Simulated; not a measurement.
# C₂H₃NO₂: single points with varied inputs, part 2 of 2

Gaussian basis; the settings change from run to run. The steps go on from the part before.

**7. PBE0-DH/cc-pVTZ-DK**

Set apart from the defaults: unrestricted orbitals, relativity set to none.

Input file in.yaml:

```yaml
crystal:
  periodic: [false, false, false]
  atoms:
    - {symbol: N, position_ang: [-0.788282, -0.804724, 0.426652]}
    - {symbol: C, position_ang: [0.279377, -0.442166, -0.299924]}
    - {symbol: O, position_ang: [0.977930, -1.163938, -0.977229]}
    - {symbol: C, position_ang: [0.587091, 1.051799, -0.216799]}
    - {symbol: O, position_ang: [-0.062513, 1.820960, 0.433138]}
    - {symbol: H, position_ang: [-1.285694, -0.102662, 0.948449]}
    - {symbol: H, position_ang: [-1.083482, -1.764654, 0.446160]}
    - {symbol: H, position_ang: [1.467773, 1.348185, -0.816246]}
basis:
  gaussian: {orbitals: cc-pVTZ-DK}
magnetization: {spin_polarized: true, initial_magnetization: 0}
hamiltonian: {xc: {name: PBE0-DH}, pseudopotentials: {relativity: none}}
output: {forces: true}
```

Launch:

```console
> dft run in.yaml --threads 2 --pin off --events-out ev --progress --plain --max-ram 4352MiB
```

What it wrote, shortened:

```text
Functional definition: PBE0-DH
  name "PBE0-DH"
  cite "Brémond & Adamo, J. Chem. Phys. 135, 024106 (2011) doi:10.1063/1.3604569"
  cite "Perdew, Burke & Ernzerhof, Phys. Rev. Lett. 77, 3865 (1996) doi:10.1103/PhysRevLett.77.3865"
[...]
1140 factors; integrals over basis functions are off by at most 1.1e-3 eV
[...]
mean field -7696.60269900 eV, -282.8449322435 hartree, gradient 2.5e-6 eV, S^2 0.000000; 0 other end points of the search recorded, 0 dependent functions left out
5 core orbitals not correlated: weight in the atoms' cores, before any rotation towards them, 1.000 or more for the frozen orbitals, at most 0.000 for the correlated occupied ones
reference -7696.60271308 eV, -282.8449327611 hartree; 14, 14 occupied and 173, 173 virtual orbitals, 1140 factors
second order -32.64579826 eV of doubles, -0.00000000 eV of singles
[...]
WARN: the results are in doubt because the basis set is contracted for relativity, which is off
Total energy: -7700.68343787 eV, -282.9948966308 hartree
Atom 0 at    -0.788282    -0.804724     0.426652 Å, force    -0.031651     0.016058     0.026950 eV/Å
Atom 1 at     0.279377    -0.442166    -0.299924 Å, force     0.056514    -0.081274    -0.059488 eV/Å
Atom 2 at     0.977930    -1.163938    -0.977229 Å, force    -0.181309     0.193734     0.177044 eV/Å
Atom 3 at     0.587091     1.051799    -0.216799 Å, force     0.005696     0.031781     0.002443 eV/Å
Atom 4 at    -0.062513     1.820960     0.433138 Å, force     0.109439    -0.167008    -0.117187 eV/Å
Atom 5 at    -1.285694    -0.102662     0.948449 Å, force     0.120196    -0.144003    -0.120960 eV/Å
Atom 6 at    -1.083482    -1.764654     0.446160 Å, force     0.073554     0.203983    -0.012046 eV/Å
Atom 7 at     1.467773     1.348185    -0.816246 Å, force    -0.152440    -0.053271     0.103244 eV/Å
Dipole moment:    -0.353491    -0.065428     0.252116 e Å
In doubt: the basis set is contracted for relativity, which is off
```

Run time: 27 s. Hardware: 2 threads of Arm Neoverse V1, shared host; peak memory 0.95 GiB.

Largest force 0.319 eV/Å, dipole 2.11 D, ⟨S²⟩ 0.000. The log holds a warning on this run.

**8. rPW86-PBE/cc-pVTZ-DK**

Set apart from the defaults: atoms shaken by 0.15 Å, density fitting with cc-pVTZ-jkfit.

Input file in.yaml:

```yaml
crystal:
  periodic: [false, false, false]
  atoms:
    - {symbol: N, position_ang: [-0.815201, -0.922983, 0.351195]}
    - {symbol: C, position_ang: [0.228873, -0.485658, -0.228915]}
    - {symbol: O, position_ang: [0.838710, -1.181237, -1.296372]}
    - {symbol: C, position_ang: [0.521336, 0.600949, -0.232336]}
    - {symbol: O, position_ang: [-0.122083, 1.902074, 0.394256]}
    - {symbol: H, position_ang: [-1.555416, -0.076177, 0.695745]}
    - {symbol: H, position_ang: [-1.106804, -1.958015, 0.505904]}
    - {symbol: H, position_ang: [1.618736, 1.229093, -0.822662]}
basis:
  gaussian: {orbitals: cc-pVTZ-DK, fitting: {mean_field: cc-pVTZ-jkfit}}
hamiltonian: {xc: {name: rPW86-PBE}}
output: {forces: true}
```

Same command.

What it wrote, shortened:

```text
Functional definition: rPW86-PBE
  name "rPW86-PBE"
  cite "Murray, Lee & Langreth, J. Chem. Theory Comput. 5, 2754 (2009) doi:10.1021/ct900365q"
  cite "Perdew, Burke & Ernzerhof, Phys. Rev. Lett. 77, 3865 (1996) doi:10.1103/PhysRevLett.77.3865"
  parent pbe
[...]
485 factors; integrals over basis functions are off by at most 7.1e-1 eV
[...]
mean field -7721.26620390 eV, -283.7512993311 hartree, gradient 3.2e-5 eV, S^2 0.000000; 2 other end points of the search recorded, 0 dependent functions left out
[...]
reference -7721.26628841 eV, -283.7513024367 hartree; 19, 19 occupied and 173, 173 virtual orbitals, 485 factors
Total energy: -7721.26628841 eV, -283.7513024367 hartree
Relativity: scalar
Atom 0 at    -0.815201    -0.922983     0.351195 Å, force    -6.982765    -1.389247     4.328378 eV/Å
Atom 1 at     0.228873    -0.485658    -0.228915 Å, force    -3.073641   -24.644796    -5.942625 eV/Å
Atom 2 at     0.838710    -1.181237    -1.296372 Å, force    -1.199958     1.250211     3.197108 eV/Å
Atom 3 at     0.521336     0.600949    -0.232336 Å, force     9.459463    34.329507     0.636551 eV/Å
Atom 4 at    -0.122083     1.902074     0.394256 Å, force     1.672395    -6.424247    -2.435132 eV/Å
Atom 5 at    -1.555416    -0.076177     0.695745 Å, force     2.596904    -2.829910    -0.709390 eV/Å
Atom 6 at    -1.106804    -1.958015     0.505904 Å, force     0.801114     2.465896    -0.789066 eV/Å
Atom 7 at     1.618736     1.229093    -0.822662 Å, force    -3.273513    -2.757414     1.714176 eV/Å
Dipole moment:    -0.428760    -0.472177     0.354304 e Å
```

It took 7 s on 2 threads of Arm Neoverse V1, shared host.

Largest force 35.615 eV/Å, dipole 3.50 D.

**9. HF/pcseg-2**

Options: high accuracy.

Input file in.yaml:

```yaml
crystal:
  periodic: [false, false, false]
  atoms:
    - {symbol: N, position_ang: [-0.788282, -0.804724, 0.426652]}
    - {symbol: C, position_ang: [0.279377, -0.442166, -0.299924]}
    - {symbol: O, position_ang: [0.977930, -1.163938, -0.977229]}
    - {symbol: C, position_ang: [0.587091, 1.051799, -0.216799]}
    - {symbol: O, position_ang: [-0.062513, 1.820960, 0.433138]}
    - {symbol: H, position_ang: [-1.285694, -0.102662, 0.948449]}
    - {symbol: H, position_ang: [-1.083482, -1.764654, 0.446160]}
    - {symbol: H, position_ang: [1.467773, 1.348185, -0.816246]}
basis:
  gaussian: {orbitals: pcseg-2}
hamiltonian: {xc: {name: HF}}
accuracy: high
output: {forces: true}
```

The command is unchanged.

What it wrote, shortened:

```text
Functional definition: HF
  name "HF"
  cite "Fock, Z. Phys. 61, 126 (1930) doi:10.1007/BF01340294"
  parent pbe
[...]
3494 factors; integrals over basis functions are off by at most 4.0e-9 eV
[...]
mean field -7667.18427989 eV, -281.7638252819 hartree, gradient 2.6e-8 eV, S^2 0.000000; 0 other end points of the search recorded, 0 dependent functions left out
[...]
reference -7667.18427989 eV, -281.7638252819 hartree; 19, 19 occupied and 173, 173 virtual orbitals, 3494 factors
Total energy: -7667.18427989 eV, -281.7638252819 hartree
Atom 0 at    -0.788282    -0.804724     0.426652 Å, force    -0.147307    -0.083288     0.092829 eV/Å
Atom 1 at     0.279377    -0.442166    -0.299924 Å, force     0.514899    -1.189115    -0.637620 eV/Å
Atom 2 at     0.977930    -1.163938    -0.977229 Å, force    -1.169192     1.252365     1.142891 eV/Å
Atom 3 at     0.587091     1.051799    -0.216799 Å, force    -0.357303     1.417103     0.566443 eV/Å
Atom 4 at    -0.062513     1.820960     0.433138 Å, force     1.107606    -1.387896    -1.124053 eV/Å
Atom 5 at    -1.285694    -0.102662     0.948449 Å, force     0.352473    -0.611420    -0.394008 eV/Å
Atom 6 at    -1.083482    -1.764654     0.446160 Å, force     0.213016     0.689638    -0.014469 eV/Å
Atom 7 at     1.467773     1.348185    -0.816246 Å, force    -0.514191    -0.087387     0.367986 eV/Å
Dipole moment:    -0.334807    -0.038099     0.243849 e Å
```

Wall time 20 s (2 threads of Arm Neoverse V1, shared host); peak memory 0.97 GiB.

Largest force 2.102 eV/Å, dipole 2.00 D.

**10. SVWN5/aug-cc-pVTZ**

Set apart from the defaults: density fitting with def2-universal-jkfit, the search for lower states set to full.

Edit in.yaml of step 9 so:

```diff
@@ -12,5 +12,5 @@
 basis:
-  gaussian: {orbitals: pcseg-2}
-hamiltonian: {xc: {name: HF}}
-accuracy: high
+  gaussian: {orbitals: aug-cc-pVTZ, fitting: {mean_field: def2-universal-jkfit}}
+hamiltonian: {xc: {name: SVWN5}}
+scf: {lower_state_search: full}
 output: {forces: true}
```

The command is unchanged.

What it wrote, shortened:

```text
Functional definition: SVWN5
  name "SVWN5"
  cite "Dirac, Proc. Camb. Phil. Soc. 26, 376 (1930) doi:10.1017/S0305004100016108"
  cite "Slater, Phys. Rev. 81, 385 (1951) doi:10.1103/PhysRev.81.385"
  cite "Vosko, Wilk & Nusair, Can. J. Phys. 58, 1200 (1980) doi:10.1139/p80-159"
[...]
435 factors; integrals over basis functions are off by at most 9.0e-1 eV
[...]
mean field -7649.92224821 eV, -281.1294573181 hartree, gradient 1.3e-5 eV, S^2 0.000000; 1 other end points of the search recorded, 0 dependent functions left out
[...]
reference -7649.92230276 eV, -281.1294593227 hartree; 19, 19 occupied and 280, 280 virtual orbitals, 435 factors
Total energy: -7649.92230276 eV, -281.1294593227 hartree
Atom 0 at    -0.788282    -0.804724     0.426652 Å, force     0.474360     0.143432    -0.326568 eV/Å
Atom 1 at     0.279377    -0.442166    -0.299924 Å, force    -0.261728     0.430954     0.287822 eV/Å
Atom 2 at     0.977930    -1.163938    -0.977229 Å, force     0.300908    -0.291784    -0.287875 eV/Å
Atom 3 at     0.587091     1.051799    -0.216799 Å, force    -0.148852    -0.569113    -0.007701 eV/Å
Atom 4 at    -0.062513     1.820960     0.433138 Å, force    -0.297410     0.243500     0.274843 eV/Å
Atom 5 at    -1.285694    -0.102662     0.948449 Å, force    -0.253079     0.493134     0.293878 eV/Å
Atom 6 at    -1.083482    -1.764654     0.446160 Å, force    -0.140703    -0.518231    -0.003227 eV/Å
Atom 7 at     1.467773     1.348185    -0.816246 Å, force     0.326503     0.068108    -0.231173 eV/Å
Dipole moment:    -0.366321    -0.078777     0.258954 e Å
```

Run time: 3.6 s. Hardware: 2 threads of Arm Neoverse V1, shared host.

Largest force 0.627 eV/Å, dipole 2.19 D.

**11. The runs in one table**

```tsv
level	charge	multiplicity	geometry	functions	energy (eV)	time
MP2/aug-cc-pVTZ	0	1	relaxed	299	-7694.486	45 s
BLYP/cc-pVDZ	-1	2	relaxed	85	-7704.837	1.4 s
wPBEh/x2c-TZVPPall	0	1	relaxed	197	-7706.683	23 s
rPW86-PBE/6-31G	0	3	shaken	51	-7711.054	6.5 s
SPW92/def2-mTZVPP	0	1	shaken	125	-7648.704	0.85 s
PBE0-DH/cc-pVTZ-DK	0	1	relaxed	192	-7700.683	27 s
rPW86-PBE/cc-pVTZ-DK	0	1	shaken	192	-7721.266	7 s
HF/pcseg-2	0	1	relaxed	192	-7667.184	20 s
SVWN5/aug-cc-pVTZ	0	1	relaxed	299	-7649.922	3.6 s
```

**12. Outcome**

The summary covers parts 1 to 2.

| quantity | value |
| --- | --- |
| runs | 9 |
| quickest | SPW92/def2-mTZVPP, 0.85 s |
| slowest | MP2/aug-cc-pVTZ, 45 s |
| spread of total energies, same state and geometry | 56.8 eV |
| dipole, same state and geometry | 2.00 to 2.19 D |

**Reading.** MP2/aug-cc-pVTZ took 52 times as long as SPW92/def2-mTZVPP. The jobs differ in tasks and options as well as level. The totals spread over 57 eV; they can't be compared across methods or bases. At the PBE0-D4/def2-TZVP geometry and in the same state, runs without warnings or point charges leave forces up to 2.10 eV/Å (HF/pcseg-2), against 35.6 eV/Å where the atoms were moved. At that geometry and state the dipole changes by 10 % between the lowest and highest value.
